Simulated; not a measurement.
# HCl with C₂H₃N: superposition error and deformation, part 2 of 3

Gaussian basis. Earlier steps stand in the parts before.

### Step 12. HSE06-D4/def2-TZVPPD

The inputs:

a/in.yaml

```yaml
crystal:
  periodic: [false, false, false]
  atoms:
    - {symbol: Cl, position_ang: [-1.548433, 0.730914, -3.792773]}
    - {symbol: H, position_ang: [-1.079532, 0.499333, -2.603754]}
basis:
  gaussian: {orbitals: "def2-TZVPPD.json"}
hamiltonian: {xc: hse06, dispersion: d4}
```

b/in.yaml

```yaml
crystal:
  periodic: [false, false, false]
  atoms:
    - {symbol: C, position_ang: [0.624650, -0.289574, 1.508573]}
    - {symbol: C, position_ang: [0.070550, -0.038849, 0.195609]}
    - {symbol: N, position_ang: [-0.368298, 0.159936, -0.845039]}
    - {symbol: H, position_ang: [1.713951, -0.312072, 1.453970]}
    - {symbol: H, position_ang: [0.319428, 0.499161, 2.197620]}
    - {symbol: H, position_ang: [0.267683, -1.248949, 1.885695]}
basis:
  gaussian: {orbitals: "def2-TZVPPD.json"}
hamiltonian: {xc: hse06, dispersion: d4}
```

Each run has its own folder and the same command.

On the command line:

```sh
$ dft run in.yaml --threads 4 --pin off --events-out ev --progress --plain --max-ram 9574MiB
```

Output in a, cut to the lines that bear on the results:

```text
Functional definition: HSE06
  name "HSE06"
  cite "Heyd, Scuseria & Ernzerhof, J. Chem. Phys. 118, 8207 (2003) doi:10.1063/1.1564060"
  cite "Krukau, Vydrov, Izmaylov & Scuseria, J. Chem. Phys. 125, 224106 (2006) doi:10.1063/1.2404663"
  cite "Heyd & Scuseria, J. Chem. Phys. 120, 7274 (2004) doi:10.1063/1.1668634"
  cite "Ernzerhof & Perdew, J. Chem. Phys. 109, 3313 (1998) doi:10.1063/1.476928"
[...]
393 factors; their error is unknown
31 factors; integrals over basis functions are off by at most 1.6e-4 eV
[...]
mean field -12535.15661229 eV, -460.6585088673 hartree, gradient 8.8e-5 eV, S^2 0.000000; 0 other end points of the search recorded, 0 dependent functions left out
reference -12535.15665928 eV, -460.6585105941 hartree; 9, 9 occupied and 59, 59 virtual orbitals, 393 factors
Total energy: -12535.16084674 eV, -460.6586644804 hartree
```

Log of b, cut to the lines that bear on the results:

```text
[... 6 set-up lines as earlier in the session ...]
[...]
704 factors; their error is unknown
69 factors; integrals over basis functions are off by at most 3.9e-6 eV
[...]
mean field -3609.18959748 eV, -132.6352713109 hartree, gradient 2.5e-5 eV, S^2 0.000000; 0 other end points of the search recorded, 0 dependent functions left out
reference -3609.18963102 eV, -132.6352725432 hartree; 11, 11 occupied and 151, 151 virtual orbitals, 704 factors
Total energy: -3609.23818778 eV, -132.6370569713 hartree
```

They took 0.35 s (a), 1.5 s (b) on 4 threads of Arm Neoverse V1, shared host.

### Step 13. CCSD(T)/def2-TZVPPD

Each input of step 12 (a, b) changes in the same lines:

```diff
-hamiltonian: {xc: hse06, dispersion: d4}
+correlation: {method: ccsd_t}
```

The same command starts each run, in its folder.

On the command line:

```sh
$ dft run in.yaml --threads 4 --pin off --events-out ev --progress --plain --max-ram 9574MiB
```

Output in a, cut to the lines that bear on the results:

```text
Functional definition: HF
  name "HF"
  cite "Fock, Z. Phys. 61, 126 (1930) doi:10.1007/BF01340294"
[... 1 set-up line as earlier in the session ...]
[...]
384 factors; integrals over basis functions are off by at most 1.3e-3 eV
[...]
mean field -12519.94048048 eV, -460.0993263370 hartree, gradient 2.7e-6 eV, S^2 0.000000; 0 other end points of the search recorded, 0 dependent functions left out
5 core orbitals not correlated: weight in the atoms' cores, before any rotation towards them, 1.000 or more for the frozen orbitals, at most 0.000 for the correlated occupied ones
reference -12519.94048048 eV, -460.0993263370 hartree; 4, 4 occupied and 59, 59 virtual orbitals, 384 factors
second order -5.58513579 eV of doubles, -0.00000000 eV of singles
cycle   1  -5.99923060 eV  change   -4.1e-1 eV  update   4.0e-2
[...]
cycle   8  -6.14356439 eV  change    8.6e-7 eV  update   3.2e-6
perturbative correction -0.22732966 eV, -0.0083542108 hartree
Total energy: -12526.31137452 eV, -460.3334523748 hartree
```

Output in b, cut to the lines that bear on the results:

```text
[... 4 set-up lines as earlier in the session ...]
[...]
957 factors; integrals over basis functions are off by at most 1.0e-3 eV
[...]
mean field -3591.33032763 eV, -131.9789552493 hartree, gradient 9.1e-7 eV, S^2 0.000000; 0 other end points of the search recorded, 0 dependent functions left out
3 core orbitals not correlated: weight in the atoms' cores, before any rotation towards them, 1.000 or more for the frozen orbitals, at most 0.000 for the correlated occupied ones
reference -3591.33032763 eV, -131.9789552493 hartree; 8, 8 occupied and 151, 151 virtual orbitals, 957 factors
second order -13.98763189 eV of doubles, -0.00000000 eV of singles
cycle   1  -13.88543460 eV  change    1.0e-1 eV  update   9.0e-2
[...]
cycle   9  -14.38995805 eV  change   -1.1e-5 eV  update   7.8e-6
perturbative correction -0.67532400 eV, -0.0248176993 hartree
Total energy: -3606.39560968 eV, -132.5325941532 hartree
```

Wall times: 0.4 s (a), 10 s (b) on 4 threads of Arm Neoverse V1, shared host; peak memory 1.3 GiB.

### Step 14. Relaxing HCl alone

The input, relax-a/in.yaml:

```yaml
crystal:
  periodic: [false, false, false]
  atoms:
    - {symbol: Cl, position_ang: [-1.548433, 0.730914, -3.792773]}
    - {symbol: H, position_ang: [-1.079532, 0.499333, -2.603754]}
basis:
  gaussian: {orbitals: def2-TZVP}
hamiltonian: {xc: pbe0, dispersion: d4}
relax: {f_tol: 0.005, max_steps: 200}
```

On the command line:

```sh
$ dft run in.yaml --threads 4 --pin off --events-out ev --progress --plain --max-ram 9574MiB
```

The log of the run, cut to the lines that bear on the results:

```text
[... 5 set-up lines as earlier in the session ...]
[...]
312 factors; their error is unknown
[...]
mean field -12535.31015011 eV, -460.6641512780 hartree, gradient 4.3e-5 eV, S^2 0.000000; 0 other end points of the search recorded, 0 dependent functions left out
[...]
reference -12535.31647354 eV, -460.6643836600 hartree; 9, 9 occupied and 34, 34 virtual orbitals, 312 factors
Total energy: -12535.32105152 eV, -460.6645518977 hartree
Atom 0 at    -1.544826     0.729132    -3.783625 Å, force     0.001069    -0.000528     0.002711 eV/Å
Atom 1 at    -1.083139     0.501115    -2.612902 Å, force    -0.001069     0.000528    -0.002711 eV/Å
Dipole moment:     0.094807    -0.046823     0.240407 e Å
```

Wall time 0.86 s (4 threads of Arm Neoverse V1, shared host).

Along the way:

| step | energy from step 1 (eV) | largest force component (eV/Å) |
| --- | --- | --- |
| 1 | 0.0000 | 0.5634 |
| 2 | -0.0053 | 0.2306 |
| 3 | -0.0063 | 0.0078 |
| 4 | -0.0063 | 0.0027 |

The bond:

```
  bond  before (Å)  after (Å)  change (Å)
Cl1–H2       1.299      1.279      -0.020
```

### Step 15. Relaxing C₂H₃N alone

The input, relax-b/in.yaml:

```yaml
crystal:
  periodic: [false, false, false]
  atoms:
    - {symbol: C, position_ang: [0.624650, -0.289574, 1.508573]}
    - {symbol: C, position_ang: [0.070550, -0.038849, 0.195609]}
    - {symbol: N, position_ang: [-0.368298, 0.159936, -0.845039]}
    - {symbol: H, position_ang: [1.713951, -0.312072, 1.453970]}
    - {symbol: H, position_ang: [0.319428, 0.499161, 2.197620]}
    - {symbol: H, position_ang: [0.267683, -1.248949, 1.885695]}
basis:
  gaussian: {orbitals: def2-TZVP}
hamiltonian: {xc: pbe0, dispersion: d4}
relax: {f_tol: 0.005, max_steps: 200}
```

On the command line:

```sh
$ dft run in.yaml --threads 4 --pin off --events-out ev --progress --plain --max-ram 9574MiB
```

The log of the run, cut to the lines that bear on the results:

```text
[... 5 set-up lines as earlier in the session ...]
[...]
647 factors; their error is unknown
[...]
mean field -3609.35616577 eV, -132.6413925826 hartree, gradient 3.5e-5 eV, S^2 0.000000; 0 other end points of the search recorded, 0 dependent functions left out
[...]
Atom 2 at    -0.370266     0.160776    -0.849511 Å, force     0.000451    -0.000466     0.002039 eV/Å
Atom 3 at     1.714010    -0.312608     1.456957 Å, force     0.000589    -0.000078     0.000332 eV/Å
Atom 4 at     0.320942     0.497760     2.199685 Å, force    -0.000033     0.000319     0.000622 eV/Å
Atom 5 at     0.269242    -1.248430     1.888068 Å, force    -0.000072    -0.000526     0.000461 eV/Å
Dipole moment:     0.320135    -0.144899     0.758724 e Å
```

It took 3.1 s on 4 threads of Arm Neoverse V1, shared host.

Along the way:

```
step  energy from step 1 (eV)  largest force component (eV/Å)
   1                   0.0000                          0.2581
   2                  -0.0005                          0.0375
   3                  -0.0006                          0.0034
```

Close pairs (by a distance rule), those that changed most:

```csv
bond,before (Å),after (Å),change (Å)
C2–N3,1.147,1.149,+0.002
C1–C2,1.447,1.449,+0.002
C1–H6,1.091,1.091,+0.000
C1–H5,1.091,1.091,+0.000
C1–H4,1.091,1.091,+0.000
```

### Step 16. PBE-D4/def2-TZVPPD

The input, free-a/in.yaml:

```yaml
crystal:
  periodic: [false, false, false]
  atoms:
    - {symbol: Cl, position_ang: [-1.544826, 0.729132, -3.783625]}
    - {symbol: H, position_ang: [-1.083139, 0.501115, -2.612902]}
basis:
  gaussian: {orbitals: "def2-TZVPPD.json"}
hamiltonian: {xc: pbe, dispersion: d4}
```

The input, free-b/in.yaml:

```yaml
crystal:
  periodic: [false, false, false]
  atoms:
    - {symbol: C, position_ang: [0.624490, -0.289472, 1.508078]}
    - {symbol: C, position_ang: [0.069545, -0.038373, 0.193151]}
    - {symbol: N, position_ang: [-0.370266, 0.160776, -0.849511]}
    - {symbol: H, position_ang: [1.714010, -0.312608, 1.456957]}
    - {symbol: H, position_ang: [0.320942, 0.497760, 2.199685]}
    - {symbol: H, position_ang: [0.269242, -1.248430, 1.888068]}
basis:
  gaussian: {orbitals: "def2-TZVPPD.json"}
hamiltonian: {xc: pbe, dispersion: d4}
```

The same command starts each run, in its folder.

On the command line:

```sh
$ dft run in.yaml --threads 4 --pin off --events-out ev --progress --plain --max-ram 9574MiB
```

Log of free-a, cut to the lines that bear on the results:

```text
[... 4 set-up lines as earlier in the session ...]
[...]
383 factors; their error is unknown
[...]
mean field -12534.35582653 eV, -460.6290805334 hartree, gradient 5.2e-5 eV, S^2 0.000000; 0 other end points of the search recorded, 0 dependent functions left out
reference -12534.35587528 eV, -460.6290823248 hartree; 9, 9 occupied and 59, 59 virtual orbitals, 383 factors
Total energy: -12534.36153653 eV, -460.6292903720 hartree
```

Log of free-b, cut to the lines that bear on the results:

```text
[... 4 set-up lines as earlier in the session ...]
[...]
704 factors; their error is unknown
[...]
mean field -3609.21426058 eV, -132.6361776629 hartree, gradient 2.2e-5 eV, S^2 0.000000; 0 other end points of the search recorded, 0 dependent functions left out
reference -3609.21429430 eV, -132.6361789023 hartree; 11, 11 occupied and 151, 151 virtual orbitals, 704 factors
Total energy: -3609.27873355 eV, -132.6385470009 hartree
```

Wall times: 0.2 s (free-a), 0.76 s (free-b) on 4 threads of Arm Neoverse V1, shared host.

### Step 17. r2SCAN-D4/def2-TZVPPD

The same edit goes into each in.yaml of step 16 (free-a, free-b):

```diff
-hamiltonian: {xc: pbe, dispersion: d4}
+hamiltonian: {xc: r2scan, dispersion: d4}
```

Each run has its own folder and the same command.

On the command line:

```sh
$ dft run in.yaml --threads 4 --pin off --events-out ev --progress --plain --max-ram 9574MiB
```

Log of free-a, cut to the lines that bear on the results:

```text
[... 5 set-up lines as earlier in the session ...]
[...]
383 factors; their error is unknown
[...]
mean field -12538.65085396 eV, -460.7869198802 hartree, gradient 4.4e-6 eV, S^2 0.000000; 0 other end points of the search recorded, 0 dependent functions left out
reference -12538.65087094 eV, -460.7869205043 hartree; 9, 9 occupied and 59, 59 virtual orbitals, 383 factors
Total energy: -12538.65213691 eV, -460.7869670278 hartree
```

free-b printed, cut to the lines that bear on the results:

```text
[... 5 set-up lines as earlier in the session ...]
[...]
704 factors; their error is unknown
[...]
mean field -3611.61953192 eV, -132.7245697543 hartree, gradient 7.1e-6 eV, S^2 0.000000; 0 other end points of the search recorded, 0 dependent functions left out
reference -3611.61954184 eV, -132.7245701189 hartree; 11, 11 occupied and 151, 151 virtual orbitals, 704 factors
Total energy: -3611.63494675 eV, -132.7251362389 hartree
```

They took 0.6 s (free-a), 1.5 s (free-b) on 4 threads of Arm Neoverse V1, shared host.

### Step 18. PBE0-D4/def2-TZVPPD

The same edit goes into each in.yaml of step 17 (free-a, free-b):

```diff
-hamiltonian: {xc: r2scan, dispersion: d4}
+hamiltonian: {xc: pbe0, dispersion: d4}
+output: {orbitals: {seedname: orbitals}}
```

Each run has its own folder and the same command.

On the command line:

```sh
$ dft run in.yaml --threads 4 --pin off --events-out ev --progress --plain --max-ram 9574MiB
```

free-a printed, cut to the lines that bear on the results:

```text
[... 5 set-up lines as earlier in the session ...]
[...]
393 factors; their error is unknown
[...]
mean field -12535.37950392 eV, -460.6666999838 hartree, gradient 1.8e-5 eV, S^2 0.000000; 0 other end points of the search recorded, 0 dependent functions left out
reference -12535.37953933 eV, -460.6667012848 hartree; 9, 9 occupied and 59, 59 virtual orbitals, 393 factors
Total energy: -12535.38411731 eV, -460.6668695225 hartree
```

Log of free-b, cut to the lines that bear on the results:

```text
[... 5 set-up lines as earlier in the session ...]
[...]
704 factors; their error is unknown
[...]
mean field -3609.39123744 eV, -132.6426814425 hartree, gradient 2.7e-5 eV, S^2 0.000000; 0 other end points of the search recorded, 0 dependent functions left out
reference -3609.39126267 eV, -132.6426823699 hartree; 11, 11 occupied and 151, 151 virtual orbitals, 704 factors
Total energy: -3609.44427446 eV, -132.6446305172 hartree
```

Wall times: 0.25 s (free-a), 0.96 s (free-b) on 4 threads of Arm Neoverse V1, shared host.

### Step 19. B3LYP-D4/def2-TZVPPD

The same edit goes into each in.yaml of step 18 (free-a, free-b):

```diff
-hamiltonian: {xc: pbe0, dispersion: d4}
-output: {orbitals: {seedname: orbitals}}
+hamiltonian: {xc: {name: B3LYP}, dispersion: d4}
```

Each run has its own folder and the same command.

On the command line:

```sh
$ dft run in.yaml --threads 4 --pin off --events-out ev --progress --plain --max-ram 9574MiB
```

free-a printed, cut to the lines that bear on the results:

```text
[... 6 set-up lines as earlier in the session ...]
[...]
393 factors; their error is unknown
[...]
mean field -12540.03388377 eV, -460.8377452881 hartree, gradient 2.3e-5 eV, S^2 0.000000; 0 other end points of the search recorded, 0 dependent functions left out
reference -12540.03408628 eV, -460.8377527305 hartree; 9, 9 occupied and 59, 59 virtual orbitals, 393 factors
Total energy: -12540.04327305 eV, -460.8380903379 hartree
```

free-b printed, cut to the lines that bear on the results:

```text
[... 6 set-up lines as earlier in the session ...]
[...]
704 factors; their error is unknown
[...]
mean field -3613.98884884 eV, -132.8116405454 hartree, gradient 2.9e-5 eV, S^2 0.000000; 0 other end points of the search recorded, 0 dependent functions left out
reference -3613.98906002 eV, -132.8116483060 hartree; 11, 11 occupied and 151, 151 virtual orbitals, 704 factors
Total energy: -3614.09253006 eV, -132.8154507596 hartree
```

Wall times: 0.25 s (free-a), 1.4 s (free-b) on 4 threads of Arm Neoverse V1, shared host.

### Step 20. wB97X-V/def2-TZVPPD

The same edit goes into each in.yaml of step 19 (free-a, free-b):

```diff
-hamiltonian: {xc: {name: B3LYP}, dispersion: d4}
+hamiltonian: {xc: {name: wB97X-V}}
```

The same command starts each run, in its folder.

On the command line:

```sh
$ dft run in.yaml --threads 4 --pin off --events-out ev --progress --plain --max-ram 9574MiB
```

Log of free-a, cut to the lines that bear on the results:

```text
[... 5 set-up lines as earlier in the session ...]
[...]
      + integral(e_c_pw_opposite_spin*poly(b97_u_opposite, cos0, cos1)) + vv10(b, c)
386 factors; their error is unknown
86 factors; integrals over basis functions are off by at most 5.7e-5 eV
[...]
mean field -12537.64898925 eV, -460.7501020313 hartree, gradient 1.8e-5 eV, S^2 0.000000; 0 other end points of the search recorded, 0 dependent functions left out
reference -12537.64898697 eV, -460.7501019475 hartree; 9, 9 occupied and 59, 59 virtual orbitals, 386 factors
Total energy: -12537.64898697 eV, -460.7501019475 hartree
```

Log of free-b, cut to the lines that bear on the results:

```text
[... 5 set-up lines as earlier in the session ...]
[...]
      + integral(e_c_pw_opposite_spin*poly(b97_u_opposite, cos0, cos1)) + vv10(b, c)
704 factors; their error is unknown
211 factors; integrals over basis functions are off by at most 1.7e-5 eV
[...]
mean field -3612.66803204 eV, -132.7631014233 hartree, gradient 3.4e-5 eV, S^2 0.000000; 0 other end points of the search recorded, 0 dependent functions left out
reference -3612.66803040 eV, -132.7631013627 hartree; 11, 11 occupied and 151, 151 virtual orbitals, 704 factors
Total energy: -3612.66803040 eV, -132.7631013627 hartree
```

Times: 0.66 s (free-a), 2.8 s (free-b) on 4 threads of Arm Neoverse V1, shared host.

### Step 21. wB97M-V/def2-TZVPPD

Each input of step 20 (free-a, free-b) changes in the same lines:

```diff
-hamiltonian: {xc: {name: wB97X-V}}
+hamiltonian: {xc: {name: wB97M-V}}
```

One command serves all of them, each in its own folder.

On the command line:

```sh
$ dft run in.yaml --threads 4 --pin off --events-out ev --progress --plain --max-ram 9574MiB
```

Output in free-a, cut to the lines that bear on the results:

```text
[... 5 set-up lines as earlier in the session ...]
  # Of w^i u^j: cxij and so on, Table III.
[...]
  gx(w, u) = 1 - cx + cx01*u + cx10*w
[...]
      + integral(e_c_pw_mod_opposite_spin*gos(b97_w_opposite, b97_u_opposite)) + vv10(b, c)
386 factors; their error is unknown
86 factors; integrals over basis functions are off by at most 5.7e-5 eV
[...]
mean field -12538.78045723 eV, -460.7916827125 hartree, gradient 1.8e-5 eV, S^2 0.000000; 0 other end points of the search recorded, 0 dependent functions left out
reference -12538.78051576 eV, -460.7916848633 hartree; 9, 9 occupied and 59, 59 virtual orbitals, 386 factors
Total energy: -12538.78051576 eV, -460.7916848633 hartree
```

Output in free-b, cut to the lines that bear on the results:

```text
[... 5 set-up lines as earlier in the session ...]
  # Of w^i u^j: cxij and so on, Table III.
[...]
  gx(w, u) = 1 - cx + cx01*u + cx10*w
[...]
      + integral(e_c_pw_mod_opposite_spin*gos(b97_w_opposite, b97_u_opposite)) + vv10(b, c)
704 factors; their error is unknown
211 factors; integrals over basis functions are off by at most 1.7e-5 eV
[...]
mean field -3612.39321638 eV, -132.7530021339 hartree, gradient 1.2e-5 eV, S^2 0.000000; 0 other end points of the search recorded, 0 dependent functions left out
reference -3612.39325830 eV, -132.7530036743 hartree; 11, 11 occupied and 151, 151 virtual orbitals, 704 factors
Total energy: -3612.39325830 eV, -132.7530036743 hartree
```

They took 0.76 s (free-a), 3 s (free-b) on 4 threads of Arm Neoverse V1, shared host.

### Step 22. B2PLYP/def2-TZVPPD

Each input of step 21 (free-a, free-b) changes in the same lines:

```diff
-hamiltonian: {xc: {name: wB97M-V}}
+hamiltonian: {xc: {name: B2PLYP}}
```

The same command starts each run, in its folder.

On the command line:

```sh
$ dft run in.yaml --threads 4 --pin off --events-out ev --progress --plain --max-ram 9574MiB
```

Log of free-a, cut to the lines that bear on the results:

```text
[... 5 set-up lines as earlier in the session ...]
[...]
386 factors; integrals over basis functions are off by at most 1.1e-3 eV
[...]
mean field -12534.16924768 eV, -460.6222238871 hartree, gradient 1.1e-6 eV, S^2 0.000000; 0 other end points of the search recorded, 0 dependent functions left out
5 core orbitals not correlated: weight in the atoms' cores, before any rotation towards them, 1.000 or more for the frozen orbitals, at most 0.000 for the correlated occupied ones
reference -12534.16937194 eV, -460.6222284537 hartree; 4, 4 occupied and 59, 59 virtual orbitals, 386 factors
second order -6.74877766 eV of doubles, -0.00000000 eV of singles
Total energy: -12535.99154191 eV, -460.6891919649 hartree
```

free-b printed, cut to the lines that bear on the results:

```text
[... 5 set-up lines as earlier in the session ...]
[...]
957 factors; integrals over basis functions are off by at most 1.0e-3 eV
[...]
mean field -3606.26546129 eV, -132.5278112880 hartree, gradient 5.1e-6 eV, S^2 0.000000; 0 other end points of the search recorded, 0 dependent functions left out
3 core orbitals not correlated: weight in the atoms' cores, before any rotation towards them, 1.000 or more for the frozen orbitals, at most 0.000 for the correlated occupied ones
reference -3606.26559537 eV, -132.5278162154 hartree; 8, 8 occupied and 151, 151 virtual orbitals, 957 factors
second order -17.21661658 eV of doubles, -0.00000000 eV of singles
Total energy: -3610.91408185 eV, -132.6986449426 hartree
```

Times: 0.35 s (free-a), 2 s (free-b) on 4 threads of Arm Neoverse V1, shared host.

### Step 23. BLYP-D4/def2-TZVPPD

The same edit goes into each in.yaml of step 22 (free-a, free-b):

```diff
-hamiltonian: {xc: {name: B2PLYP}}
+hamiltonian: {xc: {name: BLYP}, dispersion: d4}
```

Each run has its own folder and the same command.

On the command line:

```sh
$ dft run in.yaml --threads 4 --pin off --events-out ev --progress --plain --max-ram 9574MiB
```

free-a printed, cut to the lines that bear on the results:

```text
[... 4 set-up lines as earlier in the session ...]
[...]
383 factors; their error is unknown
[...]
mean field -12539.44112901 eV, -460.8159619527 hartree, gradient 6.0e-5 eV, S^2 0.000000; 0 other end points of the search recorded, 0 dependent functions left out
reference -12539.44139554 eV, -460.8159717473 hartree; 9, 9 occupied and 59, 59 virtual orbitals, 383 factors
Total energy: -12539.45488490 eV, -460.8164674722 hartree
```

Log of free-b, cut to the lines that bear on the results:

```text
[... 4 set-up lines as earlier in the session ...]
[...]
704 factors; their error is unknown
[...]
mean field -3612.68080694 eV, -132.7635708922 hartree, gradient 6.2e-5 eV, S^2 0.000000; 0 other end points of the search recorded, 0 dependent functions left out
reference -3612.68109551 eV, -132.7635814967 hartree; 11, 11 occupied and 151, 151 virtual orbitals, 704 factors
Total energy: -3612.82989430 eV, -132.7690497515 hartree
```

Wall times: 0.25 s (free-a), 1.1 s (free-b) on 4 threads of Arm Neoverse V1, shared host.

[end of part 2 of 3]
